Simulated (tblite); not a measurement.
# GFN1-xTB run of C3H6S (thietane)

Aim: a structure relaxation of C3H6S (thietane). Input form: a Python script.

The calculation is run with tblite 0.8.0.

10 further runs of the same task are left out: 10 set aside as unsound or not needed.

**Experimental background.**

NIST CCCBDB quotes, for the gas: dipole moment 1.85 D.

How close the calculation comes is told below.

## (1) The structure to begin with

C3H6S has 10 atoms, charge 0, and is taken as a singlet. As SMILES, `C1CSC1`. The coordinates come from a GFN2-xTB relaxation. The run starts from this shape.

Bond lengths: C1–C2 1.530 Å, C2–S3 1.833 Å, C1–C4 1.530 Å, S3–C4 1.834 Å, C1–H5 1.090 Å, C1–H6 1.089 Å, C2–H7 1.088 Å, C2–H8 1.087 Å, C4–H9 1.087 Å, C4–H10 1.088 Å. Some angles: C1–C2–S3 92.5°, C2–C1–C4 96.3°, C2–S3–C4 76.9°, C1–C4–S3 92.5°, C1–C2–H7 114.3°, C1–C2–H8 116.0°, S3–C2–H7 110.4°, S3–C2–H8 112.6°, C2–C1–H5 114.2°, C2–C1–H6 111.7°.

## (2) A geometry optimisation at GFN1-xTB

start.xyz reads:

```xyz
10

C     -0.538800     0.405060    -0.275140
C     -0.282450    -1.102910    -0.297660
S      1.072440    -0.972320     0.930510
C      0.715930     0.778070     0.516060
H     -0.595710     0.862780    -1.262520
H     -1.446900     0.650970     0.273910
H      0.099610    -1.478920    -1.245010
H     -1.099870    -1.731110     0.048190
H      0.556770     1.391550     1.399130
H      1.518980     1.196830    -0.087470
```

script.py reads:

```python
"""GFN1-xTB geometry optimisation"""
import json
import numpy as np
from tblite.interface import Calculator
from tblite.interface import symbols_to_numbers
from scipy.optimize import minimize

symbols = list(map(str, np.loadtxt("start.xyz", skiprows=2, usecols=0, dtype=str, ndmin=1)))
numbers = np.array(symbols_to_numbers(symbols))
positions = np.loadtxt("start.xyz", skiprows=2, usecols=(1, 2, 3), ndmin=2) / 0.52917721

calc = Calculator("GFN1-xTB", numbers, positions, charge=0, uhf=0)
calc.set("verbosity", 0)
calc.set("accuracy", 0.01)
last, frames, energies, grads = [None], [], [], []

def fun(x):
    calc.update(x.reshape(-1, 3))
    last[0] = calc.singlepoint(last[0])
    return float(last[0].get('energy')), last[0].get('gradient').ravel()

def show(x):
    e, g = fun(x)
    frames.append(x.reshape(-1, 3).tolist())
    energies.append(e)
    grads.append(g.reshape(-1, 3).tolist())
    print(f"{len(energies) - 1:4d} {e:16.9f} {np.abs(g).max():12.3e} {np.linalg.norm(g):12.3e}")

print("step      energy/Eh       max grad     grad norm")
show(positions.ravel())
opt = minimize(fun, positions.ravel(), jac=True, method="BFGS", callback=show, options={"gtol": 3e-05, "maxiter": 500})
print("converged:", opt.success, "-", opt.message)
fun(opt.x)
sp = last[0]
final = opt.x.reshape(-1, 3)
print("final geometry (angstrom)")
for s, p in zip(symbols, final * 0.529177210903):
    print(f"{s:<2} {p[0]:12.6f} {p[1]:12.6f} {p[2]:12.6f}")
print(f"total energy: {sp.get('energy'):.8f} Eh")
eps = np.atleast_2d(sp.get("orbital-energies")) * 27.211386
occ = np.atleast_2d(sp.get("orbital-occupations"))
filled = occ.sum(axis=0) if eps.shape[0] == 1 else occ[0]
homo = np.nonzero(filled > 0.5)[0].max()
print(f"HOMO {eps[0, homo]:.4f} eV")
if homo + 1 < eps.shape[1]:
    print(f"LUMO {eps[0, homo + 1]:.4f} eV, gap {eps[0, homo + 1] - eps[0, homo]:.4f} eV")
mu = sp.get("dipole") * 2.541746
print(f"|mu|: {np.linalg.norm(mu):.4f} D, components " + " ".join(f"{c:.4f}" for c in mu))
q = sp.get("charges")
print("Charges:", " ".join(f"{s}{i + 1}={c:+.4f}" for i, (s, c) in enumerate(zip(symbols, q))))
out = {k: np.asarray(sp.get(k)).tolist() for k in ("energy", "gradient", "charges", "dipole", "orbital-energies", "orbital-occupations")}
out.update(symbols=symbols, positions=(positions * 0.529177210903).tolist(), final=final.tolist(), frames=frames, step_energies=energies, grads=grads, success=bool(opt.success))
json.dump(out, open("results.json", "w"))
```

Started as:

```console
$ python script.py
```

The program printed:

```text
step      energy/Eh       max grad     grad norm
   0    -13.253573076    4.989e-03    1.293e-02
   1    -13.253707462    3.039e-03    8.128e-03
   2    -13.253810403    1.570e-03    4.307e-03
   3    -13.253830017    1.485e-03    3.955e-03
   4    -13.253861851    1.080e-03    3.133e-03
   5    -13.253891567    1.027e-03    2.734e-03
   6    -13.253899996    1.103e-03    2.431e-03
   7    -13.253911971    1.146e-03    1.900e-03
   8    -13.253918874    8.306e-04    1.749e-03
   9    -13.253923735    9.121e-04    1.692e-03
  10    -13.253929369    8.007e-04    1.730e-03
  11    -13.253935309    9.612e-04    1.841e-03
  12    -13.253942060    8.871e-04    1.889e-03
  13    -13.253948191    1.091e-03    1.853e-03
  14    -13.253954482    1.281e-03    2.013e-03
  15    -13.253963845    1.329e-03    2.643e-03
  16    -13.253979321    1.244e-03    3.621e-03
  17    -13.254004993    1.528e-03    4.690e-03
  18    -13.254045033    1.848e-03    5.547e-03
  19    -13.254094571    1.659e-03    5.312e-03
  20    -13.254133010    1.399e-03    3.547e-03
  21    -13.254155815    1.107e-03    2.483e-03
  22    -13.254168278    1.018e-03    2.642e-03
  23    -13.254186323    8.723e-04    2.863e-03
  24    -13.254206506    9.669e-04    2.742e-03
  25    -13.254222083    1.117e-03    2.664e-03
  26    -13.254235734    1.022e-03    2.681e-03
  27    -13.254254047    9.669e-04    2.919e-03
  28    -13.254271035    1.350e-03    3.131e-03
  29    -13.254283060    8.604e-04    1.879e-03
  30    -13.254290248    4.858e-04    1.216e-03
  31    -13.254293503    3.049e-04    5.812e-04
  32    -13.254294568    1.707e-04    4.070e-04
  33    -13.254294904    1.122e-04    2.579e-04
  34    -13.254294994    9.784e-05    1.992e-04
  35    -13.254295071    6.735e-05    1.714e-04
  36    -13.254295145    6.928e-05    1.359e-04
  37    -13.254295177    4.528e-05    7.431e-05
  38    -13.254295184    2.210e-05    4.095e-05
converged: True - Optimization terminated successfully.
final geometry (angstrom)
C     -0.501613     0.400391    -0.310034
C     -0.286760    -1.119022    -0.276355
S      1.214971    -0.969515     0.750276
C      0.718292     0.774577     0.543027
H     -0.456858     0.813841    -1.320851
H     -1.447657     0.706345     0.143855
H     -0.090603    -1.563811    -1.252914
H     -1.086029    -1.672209     0.218799
H      0.470242     1.260230     1.487814
H      1.466014     1.369172     0.016383
total energy: -13.25429518 Eh
HOMO -10.5462 eV
LUMO -5.7999 eV, gap 4.7463 eV
|mu|: 1.5582 D, components -1.0969 0.8753 -0.6773
Charges: C1=-0.0492 C2=+0.0118 S3=-0.1303 C4=+0.0118 H5=+0.0282 H6=+0.0282 H7=+0.0249 H8=+0.0249 H9=+0.0249 H10=+0.0249
```

It took 1.9 s on 1 thread of Intel Xeon at 2.50GHz (Skylake/Cascade Lake), shared host; peak memory 0.085 GiB.

Steps, from the record of the run:

```
step  energy from the first frame kept (eV)  largest force (eV/Å)
   0                                 0.0000                0.3841
   2                                -0.0065                0.1317
   4                                -0.0079                0.0711
   6                                -0.0089                0.0705
   8                                -0.0094                0.0485
  10                                -0.0097                0.0444
  12                                -0.0100                0.0575
  14                                -0.0104                0.0714
  16                                -0.0111                0.0957
  18                                -0.0128                0.1478
  20                                -0.0152                0.0820
  22                                -0.0162                0.0633
  24                                -0.0172                0.0536
  26                                -0.0180                0.0588
  28                                -0.0190                0.0923
  30                                -0.0195                0.0387
  32                                -0.0196                0.0091
  34                                -0.0196                0.0061
  36                                -0.0196                0.0037
  38                                -0.0197                0.0012
```

After the run. Bond lengths: C1–C2 1.535 Å, C2–S3 1.825 Å, C1–C4 1.535 Å, S3–C4 1.825 Å, C1–H5 1.093 Å, C1–H6 1.093 Å, C2–H7 1.091 Å, C2–H8 1.091 Å, C4–H9 1.091 Å, C4–H10 1.091 Å. Some angles: C1–C2–S3 92.7°, C2–C1–C4 96.8°, C2–S3–C4 77.9°, C1–C4–S3 92.7°, C1–C2–H7 114.2°, C1–C2–H8 114.2°, S3–C2–H7 112.9°, S3–C2–H8 112.9°, C2–C1–H5 112.9°, C2–C1–H6 112.9°.

## (3) Results

Level: GFN1-xTB.

```
               quantity         value
total energy at the end  -13.25430 Eh
          dipole moment        1.56 D
            HOMO energy     -10.55 eV
            LUMO energy      -5.80 eV
          HOMO–LUMO gap       4.75 eV
```

What this shows: At the final geometry: Bond lengths: C1–C2 1.535 Å, C2–S3 1.825 Å, C1–C4 1.535 Å, S3–C4 1.825 Å, C1–H5 1.093 Å, C1–H6 1.093 Å, C2–H7 1.091 Å, C2–H8 1.091 Å, C4–H9 1.091 Å, C4–H10 1.091 Å. Some angles: C1–C2–S3 92.7°, C2–C1–C4 96.8°, C2–S3–C4 77.9°, C1–C4–S3 92.7°, C1–C2–H7 114.2°, C1–C2–H8 114.2°, S3–C2–H7 112.9°, S3–C2–H8 112.9°, C2–C1–H5 112.9°, C2–C1–H6 112.9°. The optimisation took 38 steps and changed the energy by -0.020 eV. Experiment gives 1.85 D for the dipole moment (NIST CCCBDB), so the computed value is 0.29 D (16 %) too low.
